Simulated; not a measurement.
**NH− (doublet): one geometry, many settings at distance N1–H2 = 1.435 Å**

Aim: run NH− (doublet) at one geometry under a spread of methods and options, and see what each costs and gives.

Program: an electronic-structure code, Gaussian basis. Level of theory: the settings change from run to run. These are calculated values, not measurements.

24 further runs of the same task are left out: 18 that didn't finish, 6 set aside as unsound or not needed.

### Step 1. What is computed

The geometry derives from a PBE0/def2-TZVPD stationary point (not a proven minimum). One bond is set to the value named and the two fragments are kept rigid.

2 atoms, charge -1, spin multiplicity 2.

Atoms are counted from 1 here; the program's logs count them from 0.

No contacts short enough for the rule that draws bonds.

### Step 2. CCSDT on UHF/6-31G*

Contents of in.yaml:

```yaml
crystal:
  periodic: [false, false, false]
  atoms:
    - {symbol: N, position_ang: [0.000000, 0.000000, 0.000000]}
    - {symbol: H, position_ang: [0.000000, 0.000000, 1.435000]}
basis:
  gaussian: {orbitals: "6-31G*", fitting: {mean_field: def2-universal-jkfit}}
total_charge: -1
magnetization: {spin_polarized: true, initial_magnetization: 1}
correlation: {method: ccsdt, electrons: all}
scf: {omitted_lower_state_checks: [cluster_reference]}
```

Command:

```
dft run in.yaml --threads 1 --pin off --events-out ev --progress --plain --max-ram 2393MiB
```

The log of the run (excerpt; [...] marks lines left out):

```text
Functional definition: HF
  name "HF"
  cite "Fock, Z. Phys. 61, 126 (1930) doi:10.1007/BF01340294"
  parent pbe
[...]
95 factors; integrals over basis functions are off by at most 1.4e-1 eV
[...]
mean field -1491.79816967 eV, -54.8225715584 hartree, gradient 2.7e-6 eV, S^2 0.875466; 12 other end points of the search recorded, 0 dependent functions left out
reference -1491.79816967 eV, -54.8225715584 hartree; 5, 4 occupied and 12, 13 virtual orbitals, 95 factors
second order -3.59512353 eV of doubles, -0.00000000 eV of singles
cycle   1  -3.97357181 eV  change   -3.8e-1 eV  update   6.7e-2
[...]
cycle  15  -4.41800590 eV  change    2.2e-8 eV  update   7.8e-7
Total energy: -1496.21617558 eV, -54.9849302807 hartree
Checks for a lower state left out: cluster_reference
```

Run time: 1.2 s. Hardware: 1 thread of Arm Neoverse V1, shared host.

From the report: ⟨S²⟩ of the determinant 0.875 (pure doublet: 0.75); correlation -4.4180 eV; T1 0.040; largest double amplitude 0.17.

### Step 3. CASSCF(1,9)/6-31++G**

Contents of in.yaml:

```yaml
crystal:
  periodic: [false, false, false]
  atoms:
    - {symbol: N, position_ang: [0.000000, 0.000000, 0.000000]}
    - {symbol: H, position_ang: [0.000000, 0.000000, 1.435000]}
basis:
  gaussian: {orbitals: "6-31++G**", point_charges: [{charge: 1.00, position_ang: [4.285, -0.300, -0.299]}]}
total_charge: -1
magnetization: {spin_polarized: false, initial_magnetization: 1}
correlation: {active_space: {window: {electrons: 1, orbitals: 9}}}
```

The command is unchanged.

The log of the run:

```text
Functional definition: HF
  name "HF"
  cite "Fock, Z. Phys. 61, 126 (1930) doi:10.1007/BF01340294"
  parent pbe
  exchange = exact_x
  correlation = 0
233 factors; integrals over basis functions are off by at most 3.6e-4 eV
mean field evaluation 1: about -1492.4061 eV, gradient 3.0e1 eV
mean field evaluation 2: about -1492.4061 eV, gradient 3.0e1 eV
mean field evaluation 4: about -1496.0275 eV, gradient 4.4e0 eV
mean field evaluation 8: about -1496.1147 eV, gradient 1.7e-1 eV
mean field evaluation 16: about -1496.1151 eV, gradient 1.9e-1 eV
mean field evaluation 32: about -1495.9092 eV, gradient 5.9e-6 eV
mean field -1496.11545446 eV, -54.9812288478 hartree, gradient 2.1e-6 eV, S^2 0.750000; 7 other end points of the search recorded, 0 dependent functions left out
reference -1496.11545446 eV, -54.9812288478 hartree; 5, 4 occupied and 20, 21 virtual orbitals, 233 factors
state -1496.11545446 eV, -54.9812288478 hartree
Total energy: -1496.11545446 eV, -54.9812288478 hartree
```

Wall time 0.39 s (1 thread of Arm Neoverse V1, shared host).

From the report: 9 determinants; active occupations 1.00, 0.00, 0.00, 0.00, 0.00, 0.00, 0.00, 0.00, 0.00. 

### Step 4. MRCISD+Q(relaxed)(3,5)/6-31G

Contents of in.yaml:

```yaml
crystal:
  periodic: [false, false, false]
  atoms:
    - {symbol: N, position_ang: [0.000000, 0.000000, 0.000000]}
    - {symbol: H, position_ang: [0.000000, 0.000000, 1.435000]}
basis:
  gaussian: {orbitals: 6-31G}
total_charge: -1
magnetization: {spin_polarized: false, initial_magnetization: 1}
correlation: {method: fic_mrcisd_q_relaxed, electrons: outside_noble_gas, active_space: {window: {electrons: 3, orbitals: 5}}}
```

Same command.

The log of the run (excerpt; [...] marks lines left out):

```text
Functional definition: HF
  name "HF"
  cite "Fock, Z. Phys. 61, 126 (1930) doi:10.1007/BF01340294"
  parent pbe
[...]
164 factors; integrals over basis functions are off by at most 3.1e-4 eV
[...]
mean field -1491.52810649 eV, -54.8126469194 hartree, gradient 1.1e-6 eV, S^2 0.750000; 2 other end points of the search recorded, 0 dependent functions left out
reference -1491.52810649 eV, -54.8126469194 hartree; 5, 4 occupied and 6, 7 virtual orbitals, 164 factors
state -1492.70897438 eV, -54.8560430139 hartree
contracted CI cycle   1: correlation -0.00000000 eV, -0.0000000000 hartree, residual 1.07e1 eV
contracted CI cycle   2: correlation -1.62480875 eV, -0.0597106201 hartree, residual 2.00e0 eV
contracted CI cycle   3: correlation -1.68820359 eV, -0.0620403377 hartree, residual 8.89e-1 eV
contracted CI cycle   4: correlation -1.70089800 eV, -0.0625068486 hartree, residual 3.29e-1 eV
contracted CI cycle   5: correlation -1.70290797 eV, -0.0625807137 hartree, residual 1.32e-1 eV
contracted CI cycle   6: correlation -1.70334299 eV, -0.0625967002 hartree, residual 8.36e-2 eV
contracted CI cycle   7: correlation -1.70353068 eV, -0.0626035977 hartree, residual 5.15e-2 eV
contracted CI cycle   8: correlation -1.70359386 eV, -0.0626059195 hartree, residual 2.48e-2 eV
contracted CI cycle   9: correlation -1.70360662 eV, -0.0626063884 hartree, residual 7.97e-3 eV
contracted CI cycle  10: correlation -1.70360780 eV, -0.0626064320 hartree, residual 2.39e-3 eV
contracted CI cycle  11: correlation -1.70360790 eV, -0.0626064355 hartree, residual 7.82e-4 eV
state -1492.70897438 eV, -54.8560430139 hartree; corrected -1494.46007325 eV, -54.9203947103 hartree
Total energy: -1494.46007325 eV, -54.9203947103 hartree
```

Run time: 0.69 s. Hardware: 1 thread of Arm Neoverse V1, shared host.

From the report: 26 determinants; active occupations 1.91, 1.00, 0.09, 0.00, 0.00.

### Step 5. MRCISD+Q(relaxed)(1,2)/def2-mTZVP

Contents of in.yaml:

```yaml
crystal:
  periodic: [false, false, false]
  atoms:
    - {symbol: N, position_ang: [0.000000, 0.000000, 0.000000]}
    - {symbol: H, position_ang: [0.000000, 0.000000, 1.435000]}
basis:
  gaussian: {orbitals: def2-mTZVP}
total_charge: -1
magnetization: {spin_polarized: false, initial_magnetization: 1}
correlation: {method: fic_mrcisd_q_relaxed, electrons: outside_noble_gas, active_space: {window: {electrons: 1, orbitals: 2}}}
```

The command is unchanged.

The log of the run (excerpt; [...] marks lines left out):

```text
Functional definition: HF
  name "HF"
  cite "Fock, Z. Phys. 61, 126 (1930) doi:10.1007/BF01340294"
  parent pbe
[...]
190 factors; integrals over basis functions are off by at most 9.2e-4 eV
[...]
mean field -1492.75112761 eV, -54.8575921166 hartree, gradient 3.9e-6 eV, S^2 0.750000; 2 other end points of the search recorded, 0 dependent functions left out
reference -1492.75112761 eV, -54.8575921166 hartree; 5, 4 occupied and 17, 18 virtual orbitals, 190 factors
state -1492.75112761 eV, -54.8575921166 hartree
contracted CI cycle   1: correlation 0.00000000 eV, 0.0000000000 hartree, residual 1.96e1 eV
contracted CI cycle   2: correlation -4.36093741 eV, -0.1602614940 hartree, residual 3.42e0 eV
contracted CI cycle   3: correlation -4.57618854 eV, -0.1681718271 hartree, residual 1.22e0 eV
contracted CI cycle   4: correlation -4.60417141 eV, -0.1692001786 hartree, residual 3.84e-1 eV
contracted CI cycle   5: correlation -4.60682890 eV, -0.1692978393 hartree, residual 1.23e-1 eV
contracted CI cycle   6: correlation -4.60706563 eV, -0.1693065390 hartree, residual 2.86e-2 eV
contracted CI cycle   7: correlation -4.60707867 eV, -0.1693070182 hartree, residual 6.52e-3 eV
contracted CI cycle   8: correlation -4.60707942 eV, -0.1693070460 hartree, residual 2.04e-3 eV
contracted CI cycle   9: correlation -4.60707950 eV, -0.1693070490 hartree, residual 7.05e-4 eV
state -1492.75112761 eV, -54.8575921166 hartree; corrected -1497.75481714 eV, -55.0414743152 hartree
WARN: 1 active orbitals are nearly empty or full. The corrections depend on them more than the energy does, and are more stable in an active space without them
Total energy: -1497.75481714 eV, -55.0414743152 hartree
```

It took 0.36 s on 1 thread of Arm Neoverse V1, shared host.

From the report: 1 determinant; active occupations 1.00, 0.00. The report marks this result as in doubt.

### Step 6. CCSDT on ROHF/6-31++G**

Contents of in.yaml:

```yaml
crystal:
  periodic: [false, false, false]
  atoms:
    - {symbol: N, position_ang: [0.000000, 0.000000, 0.000000]}
    - {symbol: H, position_ang: [0.000000, 0.000000, 1.435000]}
basis:
  gaussian: {orbitals: "6-31++G**"}
total_charge: -1
magnetization: {spin_polarized: false, initial_magnetization: 1}
hamiltonian: {pseudopotentials: {relativity: none}}
correlation: {method: ccsdt, electrons: all}
accuracy: high
```

Launched as before.

The log of the run (excerpt; [...] marks lines left out):

```text
Functional definition: HF
  name "HF"
  cite "Fock, Z. Phys. 61, 126 (1930) doi:10.1007/BF01340294"
  parent pbe
[...]
414 factors; integrals over basis functions are off by at most 3.5e-9 eV
[...]
mean field -1492.62898618 eV, -54.8531035020 hartree, gradient 2.4e-8 eV, S^2 0.750000; 6 other end points of the search recorded, 0 dependent functions left out
[...]
determinant -1492.62898618 eV, -54.8531035020 hartree, with singles and doubles -1497.70158320 eV, -55.0395180040 hartree
determinant -1490.09437518 eV, -54.7599582658 hartree, with singles and doubles -1494.76807577 eV, -54.9317135944 hartree
unrestricted determinant -1492.85399759 eV, -54.8613725187 hartree, S^2 1.8267
reference -1492.62898618 eV, -54.8531035020 hartree; 5, 4 occupied and 20, 21 virtual orbitals, 414 factors
second order -4.44655837 eV of doubles, -0.06797630 eV of singles
cycle   1  -4.75349267 eV  change   -2.4e-1 eV  update   9.1e-2
[...]
cycle  40  -5.27225858 eV  change  -3.4e-10 eV  update  2.4e-10
Total energy: -1497.90124476 eV, -55.0468554311 hartree
```

Wall time 4 s (1 thread of Arm Neoverse V1, shared host).

From the report: correlation -5.2723 eV; T1 0.034; largest double amplitude 0.10.

### Step 7. MRCISD+Q(7,7)/cc-pVDZ

Contents of in.yaml:

```yaml
crystal:
  periodic: [false, false, false]
  atoms:
    - {symbol: N, position_ang: [0.000000, 0.000000, 0.000000]}
    - {symbol: H, position_ang: [0.000000, 0.000000, 1.435000]}
basis:
  gaussian: {orbitals: cc-pVDZ}
total_charge: -1
magnetization: {spin_polarized: false, initial_magnetization: 1}
correlation: {method: fic_mrcisd_q, electrons: outside_noble_gas, active_space: {window: {electrons: 7, orbitals: 7}, states: [{multiplicity: 2, weights: [1, 0.5, 1, 1]}, {multiplicity: 4, weights: [1]}], root: 3}}
```

Same command.

The log of the run:

```text
Functional definition: HF
  name "HF"
  cite "Fock, Z. Phys. 61, 126 (1930) doi:10.1007/BF01340294"
  parent pbe
  exchange = exact_x
  correlation = 0
307 factors; integrals over basis functions are off by at most 2.4e-7 eV
mean field evaluation 1: about -1490.8127 eV, gradient 1.7e1 eV
mean field evaluation 2: about -1490.8143 eV, gradient 1.7e1 eV
mean field evaluation 4: about -1491.7747 eV, gradient 1.5e0 eV
mean field evaluation 8: about -1491.7894 eV, gradient 4.0e-5 eV
mean field evaluation 16: about -1491.7894 eV, gradient 1.4e-4 eV
mean field -1491.78937796 eV, -54.8222484688 hartree, gradient 1.9e-6 eV, S^2 0.750000; 2 other end points of the search recorded, 0 dependent functions left out
reference -1491.78937796 eV, -54.8222484688 hartree; 5, 4 occupied and 14, 15 virtual orbitals, 307 factors
state -1493.52213058 eV, -54.8859259533 hartree
state -1493.02593200 eV, -54.8676909915 hartree
state -1490.70929695 eV, -54.7825562240 hartree
state -1489.91424193 eV, -54.7533384907 hartree
contracted CI cycle   1: correlation 0.00000000 eV, 0.0000000000 hartree, residual 1.57e1 eV
contracted CI cycle   2: correlation -2.72290039 eV, -0.1000647437 hartree, residual 2.66e0 eV
contracted CI cycle   3: correlation -2.80745369 eV, -0.1031720201 hartree, residual 5.03e-1 eV
contracted CI cycle   4: correlation -2.81046769 eV, -0.1032827824 hartree, residual 1.02e-1 eV
contracted CI cycle   5: correlation -2.81058224 eV, -0.1032869924 hartree, residual 1.91e-2 eV
contracted CI cycle   6: correlation -2.81058595 eV, -0.1032871287 hartree, residual 3.57e-3 eV
contracted CI cycle   7: correlation -2.81058609 eV, -0.1032871337 hartree, residual 6.82e-4 eV
state -1493.52213058 eV, -54.8859259533 hartree; corrected -1496.43795473 eV, -54.9930805141 hartree
contracted CI cycle   1: correlation 0.00000000 eV, 0.0000000000 hartree, residual 1.67e1 eV
contracted CI cycle   2: correlation -3.12809541 eV, -0.1149553862 hartree, residual 3.25e0 eV
contracted CI cycle   3: correlation -3.25898415 eV, -0.1197654586 hartree, residual 6.91e-1 eV
contracted CI cycle   4: correlation -3.26514492 eV, -0.1199918627 hartree, residual 1.70e-1 eV
contracted CI cycle   5: correlation -3.26550749 eV, -0.1200051869 hartree, residual 3.78e-2 eV
contracted CI cycle   6: correlation -3.26552307 eV, -0.1200057594 hartree, residual 7.23e-3 eV
contracted CI cycle   7: correlation -3.26552365 eV, -0.1200057806 hartree, residual 1.36e-3 eV
contracted CI cycle   8: correlation -3.26552367 eV, -0.1200057814 hartree, residual 2.56e-4 eV
state -1493.02593200 eV, -54.8676909915 hartree; corrected -1496.43830822 eV, -54.9930935049 hartree
contracted CI cycle   1: correlation 0.00000000 eV, 0.0000000000 hartree, residual 1.62e1 eV
contracted CI cycle   2: correlation -2.95493906 eV, -0.1085920076 hartree, residual 2.72e0 eV
contracted CI cycle   3: correlation -3.04703348 eV, -0.1119764149 hartree, residual 5.19e-1 eV
contracted CI cycle   4: correlation -3.05057339 eV, -0.1121065045 hartree, residual 1.20e-1 eV
contracted CI cycle   5: correlation -3.05075946 eV, -0.1121133423 hartree, residual 2.73e-2 eV
contracted CI cycle   6: correlation -3.05076927 eV, -0.1121137028 hartree, residual 6.82e-3 eV
contracted CI cycle   7: correlation -3.05076991 eV, -0.1121137264 hartree, residual 1.62e-3 eV
contracted CI cycle   8: correlation -3.05076995 eV, -0.1121137277 hartree, residual 3.52e-4 eV
state -1490.70929695 eV, -54.7825562240 hartree; corrected -1493.88726515 eV, -54.8993444013 hartree
contracted CI cycle   1: correlation 0.00000000 eV, 0.0000000000 hartree, residual 1.57e1 eV
contracted CI cycle   2: correlation -2.73132210 eV, -0.1003742359 hartree, residual 2.74e0 eV
contracted CI cycle   3: correlation -2.81951363 eV, -0.1036152149 hartree, residual 5.29e-1 eV
contracted CI cycle   4: correlation -2.82306935 eV, -0.1037458850 hartree, residual 1.15e-1 eV
contracted CI cycle   5: correlation -2.82323260 eV, -0.1037518845 hartree, residual 2.39e-2 eV
contracted CI cycle   6: correlation -2.82323908 eV, -0.1037521226 hartree, residual 5.17e-3 eV
contracted CI cycle   7: correlation -2.82323938 eV, -0.1037521336 hartree, residual 9.97e-4 eV
state -1489.91424193 eV, -54.7533384907 hartree; corrected -1492.84099380 eV, -54.8608946382 hartree
state -1492.01744569 eV, -54.8306298035 hartree
contracted CI cycle   1: correlation 0.00000000 eV, 0.0000000000 hartree, residual 1.59e1 eV
contracted CI cycle   2: correlation -2.89567558 eV, -0.1064141149 hartree, residual 2.56e0 eV
contracted CI cycle   3: correlation -2.98180329 eV, -0.1095792497 hartree, residual 4.88e-1 eV
contracted CI cycle   4: correlation -2.98518697 eV, -0.1097035976 hartree, residual 1.10e-1 eV
contracted CI cycle   5: correlation -2.98534595 eV, -0.1097094401 hartree, residual 1.96e-2 eV
contracted CI cycle   6: correlation -2.98535073 eV, -0.1097096156 hartree, residual 3.56e-3 eV
contracted CI cycle   7: correlation -2.98535088 eV, -0.1097096214 hartree, residual 6.91e-4 eV
state -1492.01744569 eV, -54.8306298035 hartree; corrected -1495.12319595 eV, -54.9447640203 hartree
Total energy: -1492.84099380 eV, -54.8608946382 hartree
```

It took 13 s on 1 thread of Arm Neoverse V1, shared host.

From the report: 321 determinants; active occupations (of the averaged states) 1.99, 1.95, 1.36, 0.97, 0.71, 0.01, 0.01.

### Step 8. The runs in one table

 † marks a result that the program doubts.

```tsv
level	correlated	functions	energy (eV)	time
CCSDT on UHF/6-31G*	all	17	-1496.2162	1.2 s
CASSCF(1,9)/6-31++G** (beside a point charge)		25	-1496.1155	0.39 s
MRCISD+Q(relaxed)(3,5)/6-31G	outside noble gas	11	-1494.4601	0.69 s
MRCISD+Q(relaxed)(1,2)/def2-mTZVP †	outside noble gas	22	-1497.7548	0.36 s
CCSDT on ROHF/6-31++G**	all	25	-1497.9012	4 s
MRCISD+Q(7,7)/cc-pVDZ (excited root 3 of an average)	outside noble gas	19	-1492.8410	13 s
```

### Step 9. What came out

| quantity | value |
| --- | --- |
| runs | 6 |
| quickest | MRCISD+Q(relaxed)(1,2)/def2-mTZVP †, 0.36 s |
| slowest | MRCISD+Q(7,7)/cc-pVDZ (excited root 3 of an average), 13 s |

Total energies in different bases, with other cores or another treatment of relativity can't be set against each other. MRCISD+Q(7,7)/cc-pVDZ (excited root 3 of an average) took 36 times as long as MRCISD+Q(relaxed)(1,2)/def2-mTZVP †; the jobs differ in more than the method.
